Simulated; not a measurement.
# AlNaH (doublet): one geometry, many settings at distance Al1–H3 = 1.321 Å

Aim: run AlNaH (doublet) at one geometry under a spread of methods and options, and see what each costs and gives.

Program: an electronic-structure code, Gaussian basis. Level of theory: the settings change from run to run. These are calculated values, not measurements.

35 further runs of the same task are left out: 22 for a known fault of the program, 10 that didn't finish, 3 set aside as unsound or not needed.

## Step 1: What is computed

The geometry derives from a PBE0/def2-TZVP stationary point (not a proven minimum). One bond is set to the value named and the two fragments are kept rigid.

3 atoms, charge 0, spin multiplicity 2.

Atoms are counted from 1 here; the program's logs count them from 0.

Bond lengths: Al1–H3 1.321 Å.

## Step 2: BCCD on ROHF/cc-pVDZ

Contents of in.yaml:

```yaml
crystal:
  periodic: [false, false, false]
  atoms:
    - {symbol: Al, position_ang: [0.000000, -0.407422, 0.729636]}
    - {symbol: Na, position_ang: [0.000000, -0.249365, -2.241896]}
    - {symbol: H, position_ang: [0.000000, 0.656787, 1.512259]}
basis:
  gaussian: {orbitals: cc-pVDZ, point_charges: [{charge: 0.50, position_ang: [2.924, 0.221, -0.986]}]}
magnetization: {spin_polarized: false, initial_magnetization: 1}
correlation: {method: bccd, electrons: outside_noble_gas, diis_vectors: 2}
output: {forces: true}
```

Command:

```sh
$ dft run in.yaml --threads 1 --pin off --events-out ev --progress --plain --max-ram 2393MiB
```

What it wrote, cut to the lines that bear on the results:

```text
Functional definition: HF
  name "HF"
  cite "Fock, Z. Phys. 61, 126 (1930) doi:10.1007/BF01340294"
  parent pbe
[...]
391 factors; integrals over basis functions are off by at most 9.8e-4 eV
[...]
mean field -11001.30158782 eV, -404.2903764022 hartree, gradient 9.2e-6 eV, S^2 0.750000; 12 other end points of the search recorded, 0 dependent functions left out
[...]
determinant -11001.30158782 eV, -404.2903764022 hartree, with singles and doubles -11003.59139009 eV, -404.3745250837 hartree
determinant -11000.67116124 eV, -404.2672086529 hartree, with singles and doubles -11003.00187388 eV, -404.3528607627 hartree
determinant -10998.80102358 eV, -404.1984823613 hartree, with singles and doubles -11001.38576675 eV, -404.2934699211 hartree
determinant -10998.60805301 eV, -404.1913908236 hartree, with singles and doubles -11000.84450580 eV, -404.2735789481 hartree
determinant -10998.41790434 eV, -404.1844029892 hartree, with singles and doubles -11000.69401143 eV, -404.2680483817 hartree
10 core orbitals not correlated: weight in the atoms' cores, before any rotation towards them, 1.000 or more for the frozen orbitals, at most 0.000 for the correlated occupied ones
reference -11001.30158782 eV, -404.2903764022 hartree; 3, 2 occupied and 28, 29 virtual orbitals, 391 factors
second order -1.62467462 eV of doubles, -0.05573275 eV of singles
cycle   1  -2.28320749 eV  change   -3.6e-2 eV  update   1.7e-2
[...]
cycle  53  -2.28374044 eV  change    4.4e-9 eV  update   1.4e-7
[...]
Total energy: -11003.58532825 eV, -404.3743023152 hartree
Atom 0 at     0.000000    -0.407422     0.729636 Å, force    -0.015073    -5.144171    -3.961277 eV/Å
Atom 1 at     0.000000    -0.249365    -2.241896 Å, force     0.266141    -0.060221    -0.090044 eV/Å
Atom 2 at     0.000000     0.656787     1.512259 Å, force     0.140423     5.223037     4.054500 eV/Å
Dipole moment:    -0.815510    -0.165919    -0.811168 e Å
```

Wall time 3.8 s (1 thread of AMD EPYC 7B13, shared host).

From the report: correlation -2.2837 eV; largest double amplitude 0.05.

## Step 3: MP2 on UHF/STO-3G

Contents of in.yaml:

```yaml
crystal:
  periodic: [false, false, false]
  atoms:
    - {symbol: Al, position_ang: [0.000000, -0.407422, 0.729636]}
    - {symbol: Na, position_ang: [0.000000, -0.249365, -2.241896]}
    - {symbol: H, position_ang: [0.000000, 0.656787, 1.512259]}
basis:
  gaussian: {orbitals: STO-3G}
magnetization: {spin_polarized: true, initial_magnetization: 1}
correlation: {method: mp2, electrons: outside_noble_gas}
accuracy: high
output: {forces: true}
```

The command is unchanged.

What it wrote, cut to the lines that bear on the results:

```text
Functional definition: HF
  name "HF"
  cite "Fock, Z. Phys. 61, 126 (1930) doi:10.1007/BF01340294"
  parent pbe
[...]
305 factors; integrals over basis functions are off by at most 7.6e-9 eV
[...]
mean field -10862.41394698 eV, -399.1863497428 hartree, gradient 9.0e-9 eV, S^2 0.816715; 3 other end points of the search recorded, 0 dependent functions left out
10 core orbitals not correlated: weight in the atoms' cores, before any rotation towards them, 1.000 or more for the frozen orbitals, at most 0.000 for the correlated occupied ones
reference -10862.41394698 eV, -399.1863497428 hartree; 3, 2 occupied and 6, 7 virtual orbitals, 305 factors
second order -0.54473791 eV of doubles, -0.00000000 eV of singles
[...]
Total energy: -10862.95868489 eV, -399.2063684917 hartree
Atom 0 at     0.000000    -0.407422     0.729636 Å, force    -0.000000    -6.190001    -6.914725 eV/Å
Atom 1 at     0.000000    -0.249365    -2.241896 Å, force     0.000000     0.026268     2.883501 eV/Å
Atom 2 at     0.000000     0.656787     1.512259 Å, force     0.000000     6.163733     4.031224 eV/Å
Dipole moment:     0.000000    -0.054633    -1.239136 e Å
```

It took 0.3 s on 1 thread of AMD EPYC 7B13, shared host.

From the report: ⟨S²⟩ of the determinant 0.817 (pure doublet: 0.75).

## Step 4: NEVPT2(3,10)/cc-pVDZ

Contents of in.yaml:

```yaml
crystal:
  periodic: [false, false, false]
  atoms:
    - {symbol: Al, position_ang: [0.000000, -0.407422, 0.729636]}
    - {symbol: Na, position_ang: [0.000000, -0.249365, -2.241896]}
    - {symbol: H, position_ang: [0.000000, 0.656787, 1.512259]}
basis:
  gaussian: {orbitals: cc-pVDZ}
magnetization: {spin_polarized: false, initial_magnetization: 1}
correlation: {method: sc_nevpt2, electrons: outside_noble_gas, active_space: {window: {electrons: 3, orbitals: 10}}}
scf: {lower_state_search: off}
output: {forces: true}
```

The command is unchanged.

What it wrote, cut to the lines that bear on the results:

```text
Functional definition: HF
  name "HF"
  cite "Fock, Z. Phys. 61, 126 (1930) doi:10.1007/BF01340294"
  parent pbe
[...]
391 factors; integrals over basis functions are off by at most 1.0e-3 eV
[...]
mean field -11000.90489399 eV, -404.2757981731 hartree, gradient 2.7e-6 eV, S^2 0.750000; 0 other end points of the search recorded, 0 dependent functions left out
reference -11000.90489399 eV, -404.2757981731 hartree; 13, 12 occupied and 28, 29 virtual orbitals, 391 factors
state -11002.11158994 eV, -404.3201434311 hartree
state -11002.11158994 eV, -404.3201434311 hartree; corrected -11002.96834526 eV, -404.3516286084 hartree
[...]
Total energy: -11002.96834526 eV, -404.3516286084 hartree
Atom 0 at     0.000000    -0.407422     0.729636 Å, force     0.000000    -5.341150    -3.916790 eV/Å
Atom 1 at     0.000000    -0.249365    -2.241896 Å, force     0.000000    -0.017584    -0.085897 eV/Å
Atom 2 at     0.000000     0.656787     1.512259 Å, force    -0.000000     5.358734     4.002687 eV/Å
Dipole moment:     0.000000    -0.055316    -0.954323 e Å
Checks for a lower state left out: stability, starts, cluster_reference, orbital_swaps, neighbouring_geometries, increment
```

It took 3 s on 1 thread of AMD EPYC 7B13, shared host.

From the report: 264 determinants; active occupations 1.88, 0.98, 0.05, 0.04, 0.02, 0.01, 0.01, 0.01, 0.00, 0.00.

## Step 5: BCCD on UHF/def2-SVPD

Contents of in.yaml:

```yaml
crystal:
  periodic: [false, false, false]
  atoms:
    - {symbol: Al, position_ang: [0.000000, -0.407422, 0.729636]}
    - {symbol: Na, position_ang: [0.000000, -0.249365, -2.241896]}
    - {symbol: H, position_ang: [0.000000, 0.656787, 1.512259]}
basis:
  gaussian: {orbitals: def2-SVPD}
magnetization: {spin_polarized: true, initial_magnetization: 1}
correlation: {method: bccd, electrons: outside_noble_gas, diis_vectors: 2}
accuracy: high
output: {forces: true}
```

The command is unchanged.

What it wrote, cut to the lines that bear on the results:

```text
Functional definition: HF
  name "HF"
  cite "Fock, Z. Phys. 61, 126 (1930) doi:10.1007/BF01340294"
  parent pbe
[...]
862 factors; integrals over basis functions are off by at most 3.8e-9 eV
[...]
mean field -10997.28641558 eV, -404.1428215440 hartree, gradient 8.2e-8 eV, S^2 0.835431; 14 other end points of the search recorded, 0 dependent functions left out
determinant -10997.28641558 eV, -404.1428215440 hartree, with singles and doubles -10999.47029592 eV, -404.2230776662 hartree
determinant -10996.71230898 eV, -404.1217235157 hartree, with singles and doubles -10998.90207766 eV, -404.2021960303 hartree
determinant -10996.04673250 eV, -404.0972640312 hartree, with singles and doubles -10998.24454219 eV, -404.1780320477 hartree
determinant -10995.11197228 eV, -404.0629122268 hartree, with singles and doubles -10997.36582466 eV, -404.1457397741 hartree
[...]
determinant -10996.04673250 eV, -404.0972640312 hartree, with singles and doubles -10998.23339090 eV, -404.1776222453 hartree
10 core orbitals not correlated: weight in the atoms' cores, before any rotation towards them, 1.000 or more for the frozen orbitals, at most 0.000 for the correlated occupied ones
reference -10997.28641558 eV, -404.1428215440 hartree; 3, 2 occupied and 37, 38 virtual orbitals, 862 factors
second order -1.54813549 eV of doubles, -0.00000000 eV of singles
cycle   1  -2.17233814 eV  change   -2.4e-3 eV  update   9.3e-3
[...]
cycle  43  -2.16533983 eV  change   1.2e-11 eV  update  3.8e-10
[...]
Total energy: -10999.45175541 eV, -404.2223963151 hartree
Atom 0 at     0.000000    -0.407422     0.729636 Å, force     0.000000    -5.424933    -3.994595 eV/Å
Atom 1 at     0.000000    -0.249365    -2.241896 Å, force    -0.000000    -0.023666    -0.092081 eV/Å
Atom 2 at     0.000000     0.656787     1.512259 Å, force    -0.000000     5.448599     4.086676 eV/Å
Dipole moment:     0.000000    -0.059033    -1.034833 e Å
```

Run time: 11 s. Hardware: 1 thread of AMD EPYC 7B13, shared host; peak memory 0.27 GiB.

From the report: ⟨S²⟩ of the determinant 0.835 (pure doublet: 0.75); correlation -2.1653 eV; largest double amplitude 0.06.

## Step 6: BCCD(T) on ROHF/def2-SVP

Contents of in.yaml:

```yaml
crystal:
  periodic: [false, false, false]
  atoms:
    - {symbol: Al, position_ang: [0.000000, -0.407422, 0.729636]}
    - {symbol: Na, position_ang: [0.000000, -0.249365, -2.241896]}
    - {symbol: H, position_ang: [0.000000, 0.656787, 1.512259]}
basis:
  gaussian: {orbitals: def2-SVP}
magnetization: {spin_polarized: false, initial_magnetization: 1}
correlation: {method: bccd_t, electrons: all}
scf: {lower_state_search: full}
output: {forces: true}
```

Same command.

What it wrote, cut to the lines that bear on the results:

```text
Functional definition: HF
  name "HF"
  cite "Fock, Z. Phys. 61, 126 (1930) doi:10.1007/BF01340294"
  parent pbe
[...]
346 factors; integrals over basis functions are off by at most 7.7e-4 eV
[...]
mean field -10997.08341502 eV, -404.1353614112 hartree, gradient 2.6e-6 eV, S^2 0.750000; 19 other end points of the search recorded, 0 dependent functions left out
[...]
determinant -10997.08341502 eV, -404.1353614112 hartree, with singles and doubles -10999.48916413 eV, -404.2237710604 hartree
determinant -10996.50216981 eV, -404.1140010437 hartree, with singles and doubles -10998.89311360 eV, -404.2018666073 hartree
determinant -10995.81022515 eV, -404.0885725464 hartree, with singles and doubles -10998.22683999 eV, -404.1773815038 hartree
determinant -10994.63038487 eV, -404.0452142158 hartree, with singles and doubles -10997.02455118 eV, -404.1331982049 hartree
[...]
determinant -10994.21683012 eV, -404.0300163590 hartree, with singles and doubles -10996.71839522 eV, -404.1219471808 hartree
determinant -10993.55576749 eV, -404.0057227555 hartree, with singles and doubles -10995.93407599 eV, -404.0931239807 hartree
reference -10997.08341502 eV, -404.1353614112 hartree; 13, 12 occupied and 25, 26 virtual orbitals, 346 factors
second order -1.81963867 eV of doubles, -0.04942419 eV of singles
cycle   1  -2.41085393 eV  change   -5.1e-3 eV  update   6.0e-3
[...]
cycle  16  -2.40880173 eV  change    2.4e-8 eV  update   2.0e-7
perturbative correction -0.05582732 eV, -0.0020516160 hartree
[...]
Total energy: -10999.54804407 eV, -404.2259348580 hartree
Atom 0 at     0.000000    -0.407422     0.729636 Å, force     0.000000    -5.380158    -3.957978 eV/Å
Atom 1 at     0.000000    -0.249365    -2.241896 Å, force    -0.000000    -0.022878    -0.093148 eV/Å
Atom 2 at     0.000000     0.656787     1.512259 Å, force    -0.000000     5.403035     4.051127 eV/Å
Dipole moment:    -0.000000    -0.049907    -0.910505 e Å
```

It took 14 s on 1 thread of AMD EPYC 7B13, shared host.

From the report: correlation -2.4646 eV; largest double amplitude 0.08.

## Step 7: NEVPT2(5,8)/cc-pVDZ

Contents of in.yaml:

```yaml
crystal:
  periodic: [false, false, false]
  atoms:
    - {symbol: Al, position_ang: [0.000000, -0.407422, 0.729636]}
    - {symbol: Na, position_ang: [0.000000, -0.249365, -2.241896]}
    - {symbol: H, position_ang: [0.000000, 0.656787, 1.512259]}
basis:
  gaussian: {orbitals: cc-pVDZ}
magnetization: {spin_polarized: false, initial_magnetization: 1}
correlation: {method: sc_nevpt2, electrons: outside_noble_gas, active_space: {window: {electrons: 5, orbitals: 8}}}
```

Same command.

What it wrote, cut to the lines that bear on the results:

```text
Functional definition: HF
  name "HF"
  cite "Fock, Z. Phys. 61, 126 (1930) doi:10.1007/BF01340294"
  parent pbe
[...]
391 factors; integrals over basis functions are off by at most 1.0e-3 eV
[...]
mean field -11000.90489399 eV, -404.2757981731 hartree, gradient 2.7e-6 eV, S^2 0.750000; 12 other end points of the search recorded, 0 dependent functions left out
reference -11000.90489399 eV, -404.2757981731 hartree; 13, 12 occupied and 28, 29 virtual orbitals, 391 factors
state -11002.37003846 eV, -404.3296412392 hartree
state -11002.37003846 eV, -404.3296412392 hartree; corrected -11002.87889860 eV, -404.3483415043 hartree
state -11002.31227282 eV, -404.3275183911 hartree
state -11002.31227282 eV, -404.3275183911 hartree; corrected -11002.87579738 eV, -404.3482275367 hartree
state -11002.37003846 eV, -404.3296412392 hartree; corrected -11002.87889860 eV, -404.3483415043 hartree
Total energy: -11002.87889860 eV, -404.3483415043 hartree
```

It took 12 s on 1 thread of AMD EPYC 7B13, shared host.

From the report: 776 determinants; active occupations 1.97, 1.89, 1.00, 0.06, 0.05, 0.01, 0.01, 0.01.

## Step 8: All runs side by side

Where basis and cores are those of an earlier FCI/cc-pVDZ run (-11003.2674 eV), and the state is the same kind, the miss against it is given.

| level | correlated | functions | energy (eV) | from FCI (meV) | time |
| --- | --- | --- | --- | --- | --- |
| BCCD on ROHF/cc-pVDZ (beside a point charge) | outside noble gas | 41 | -11003.5853 |  | 3.8 s |
| MP2 on UHF/STO-3G | outside noble gas | 19 | -10862.9587 |  | 0.3 s |
| NEVPT2(3,10)/cc-pVDZ | outside noble gas | 41 | -11002.9683 | 299.1 | 3 s |
| BCCD on UHF/def2-SVPD | outside noble gas | 50 | -10999.4518 |  | 11 s |
| BCCD(T) on ROHF/def2-SVP | all | 38 | -10999.5480 |  | 14 s |
| NEVPT2(5,8)/cc-pVDZ | outside noble gas | 41 | -11002.8789 | 388.5 | 12 s |

## Step 9: What came out

| quantity | value |
| --- | --- |
| runs | 6 |
| quickest | MP2 on UHF/STO-3G, 0.3 s |
| slowest | BCCD(T) on ROHF/def2-SVP, 14 s |

**Reading.** Total energies in different bases, with other cores or another treatment of relativity can't be set against each other. BCCD(T) on ROHF/def2-SVP took 47 times as long as MP2 on UHF/STO-3G; the jobs differ in more than the method. Among the correlated runs with a miss given, it spans +299 to +389 meV.
